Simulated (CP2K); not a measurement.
# PM3 run of C3H4 (SMILES C1=CC1)

What is the vertical electron affinity of C3H4 at PM3? 

Program for the calculation: CP2K 2026.2.

3 further runs of the same task are left out: 2 that didn't finish, 1 set aside as unsound or not needed.

**What was measured.**

NIST CCCBDB quotes, for the gas: dipole moment 0.45 D.

The results are compared with them further down.

### Step 1. The molecule

The species is C3H4 (7 atoms), meant as a singlet with charge 0. SMILES: `C1=CC1`. The shape is that of a PBE0-D4/def2-TZVP optimisation.

Bond lengths: C1–C2 1.287 Å, C1–C3 1.498 Å, C2–C3 1.498 Å, C1–H4 1.076 Å, C2–H5 1.076 Å, C3–H6 1.091 Å, C3–H7 1.091 Å. Some angles: C1–C2–C3 64.6°, C2–C1–C3 64.6°, C1–C3–C2 50.9°, C1–C2–H5 149.8°, C3–C2–H5 145.6°, C2–C1–H4 149.8°, C3–C1–H4 145.6°, C1–C3–H6 119.6°, C1–C3–H7 119.6°, C2–C3–H6 119.6°.

### Step 2. A single-point energy at PM3

molecule.xyz

```xyz
7

C     -0.752090    -0.248530    -0.376670
C      0.214970     0.558440    -0.641260
C      0.341100    -0.196810     0.646440
H     -1.695090    -0.691520    -0.647080
H      0.670660     1.282600    -1.294370
H      0.170440     0.318020     1.592540
H      1.050010    -1.022200     0.720390
```

gas.inp

```
&FORCE_EVAL
  METHOD Quickstep
  &DFT
    &QS
      METHOD PM3
      EPS_DEFAULT 1.0E-10
      &SE
        &COULOMB
          CUTOFF [angstrom] 50
          RC_RANGE [angstrom] 0
        &END COULOMB
        &EXCHANGE
          CUTOFF [angstrom] 50
          RC_RANGE [angstrom] 0
        &END EXCHANGE
      &END SE
    &END QS
    &POISSON
      PERIODIC NONE
      POISSON_SOLVER ANALYTIC
    &END POISSON
    &SCF
      SCF_GUESS ATOMIC
      EPS_SCF 1.0E-07
      MAX_SCF 50
      &OT
        MINIMIZER DIIS
        PRECONDITIONER FULL_ALL
      &END OT
      &OUTER_SCF
        EPS_SCF 1.0E-07
        MAX_SCF 10
      &END OUTER_SCF
    &END SCF
    &PRINT
      &MOMENTS
        PERIODIC F
        REFERENCE COM
        MAX_MOMENT 1
      &END MOMENTS
      &MO_CUBES
        NLUMO 5
        NHOMO -1
        WRITE_CUBE F
      &END MO_CUBES
      &HIRSHFELD OFF
      &END HIRSHFELD
    &END PRINT
  &END DFT
  &SUBSYS
    &CELL
      ABC 12.7 12.3 12.9
      PERIODIC NONE
    &END CELL
    &TOPOLOGY
      COORD_FILE_NAME molecule.xyz
      COORD_FILE_FORMAT XYZ
      &CENTER_COORDINATES
      &END CENTER_COORDINATES
    &END TOPOLOGY
  &END SUBSYS
&END FORCE_EVAL
&GLOBAL
  PROJECT gas
  RUN_TYPE ENERGY
  PRINT_LEVEL MEDIUM
&END GLOBAL
```

The run is started by

```
$ OMP_NUM_THREADS=1 cp2k.psmp -i gas.inp > gas.out 2>&1
```

What it wrote:

```text
CP2K| version string:                                       CP2K version 2026.2
[...]
 GLOBAL| Method name                                                        CP2K
[...]
 GLOBAL| Run type                                                         ENERGY
[...]
                             - Atoms:                                          7
[...]
                             - Spherical basis functions:                     16
[...]
 Number of electrons:                                                         16
[...]
     1 OT DIIS     0.15E+00    0.0     0.49586784       -11.2139026308 -1.12E+01
[...]
    31 OT DIIS     0.15E+00    0.0     0.00000006       -15.2233842480 -1.35E-12
  *** SCF run converged in    31 steps ***
  Core-core repulsion energy [eV]:                            750.06169868276709
  Core Hamiltonian energy [eV]:                              -622.53641527174580
  Two-electron integral energy [eV]:                        -1083.54927155888959
  Electronic energy [eV]:                                   -1164.31105105119059
  Total energy [eV]:                                         -414.24935236842350
  Atomic reference energy [eV]:                               417.25193407930448
  Heat of formation [kcal/mol]:                                69.24118464892227
[...]
 SE_DIPOLE| Moment [Debye]          0.17858781      -0.10304535       0.33844329
 SE_DIPOLE| Derivative [a.u.]       0.00000000       0.00000000       0.00000000
 *** WARNING in qs_scf_post_se.F:140 :: Printing of MO cube files not ***
 *** implemented for Semi-Empirical method.                           ***
 ENERGY| Total FORCE_EVAL ( QS ) energy [hartree]            -15.223384248008927
[...]
```

Wall time 0.66 s (1 thread of Arm Neoverse V2, shared host).

### Step 3. The doublet anion

molecule.xyz is that of step 2.

Changes to gas.inp since step 2:

```diff
@@ -1,4 +1,14 @@
+&GLOBAL
+  PROJECT gas
+  RUN_TYPE ENERGY
+  PRINT_LEVEL MEDIUM
+&END GLOBAL
+
 &FORCE_EVAL
-  METHOD Quickstep
+  METHOD QUICKSTEP
   &DFT
+    CHARGE -1
+    MULTIPLICITY 2
+    UKS T
+    # Quickstep
     &QS
@@ -17,2 +27,3 @@
     &END QS
+    # isolated system
     &POISSON
@@ -25,3 +36,3 @@
       MAX_SCF 50
-      &OT
+      &OT ON
         MINIMIZER DIIS
@@ -34,2 +45,3 @@
     &END SCF
+    # extra output
     &PRINT
@@ -50,4 +62,5 @@
   &SUBSYS
+    # vacuum box
     &CELL
-      ABC 12.7 12.3 12.9
+      ABC [angstrom] 12.7 12.3 12.9
       PERIODIC NONE
@@ -62,6 +75 @@
 &END FORCE_EVAL
-&GLOBAL
-  PROJECT gas
-  RUN_TYPE ENERGY
-  PRINT_LEVEL MEDIUM
-&END GLOBAL
```

The run is started by

```
$ OMP_NUM_THREADS=1 cp2k.psmp -i gas.inp > gas.out 2>&1
```

What it wrote:

```text
CP2K| version string:                                       CP2K version 2026.2
[...]
 GLOBAL| Method name                                                        CP2K
[...]
 GLOBAL| Run type                                                         ENERGY
[...]
                             - Atoms:                                          7
[...]
                             - Spherical basis functions:                     16
[...]
 Number of electrons:                                                          9
[...]
     1 OT DIIS     0.15E+00    0.0     0.24544759       -11.3406715401 -1.13E+01
[...]
    15 OT DIIS     0.15E+00    0.0     0.00000010       -15.1935253106 -2.45E-12
  *** SCF run converged in    15 steps ***
  Core-core repulsion energy [eV]:                            750.06169868276709
  Core Hamiltonian energy [eV]:                              -651.03630912578785
  Two-electron integral energy [eV]:                        -1024.92447783753164
  Electronic energy [eV]:                                   -1163.49854804455367
  Total energy [eV]:                                         -413.43684936178659
  Atomic reference energy [eV]:                               417.25193407930448
  Heat of formation [kcal/mol]:                                87.97795058154492
[...]
 SE_DIPOLE| Moment [Debye]         -0.48362541       0.27903635      -0.91658847
 SE_DIPOLE| Derivative [a.u.]       0.00000000       0.00000000       0.00000000
 *** WARNING in qs_scf_post_se.F:140 :: Printing of MO cube files not ***
 *** implemented for Semi-Empirical method.                           ***
 ENERGY| Total FORCE_EVAL ( QS ) energy [hartree]            -15.193525310627425
[...]
```

Wall time 0.93 s (1 thread of Arm Neoverse V2, shared host).

### Step 4. Outcome

At PM3:

| quantity | value |
| --- | --- |
| singlet C3H4: total energy | -15.22338 Eh |
| singlet C3H4: dipole moment | 0.40 D |
| singlet C3H4: heat of formation | 69.2 kcal/mol |
| doublet anion: total energy | -15.19353 Eh |
| doublet anion: heat of formation | 88.0 kcal/mol |
| vertical electron affinity (to the doublet anion) | -0.813 eV |

**Reading.** The anion lies 0.81 eV (78.4 kJ/mol) above the neutral: the electron isn't bound at this level. The measured dipole moment is 0.45 D (NIST CCCBDB); the computed value is 0.05 D (12 %) too low.
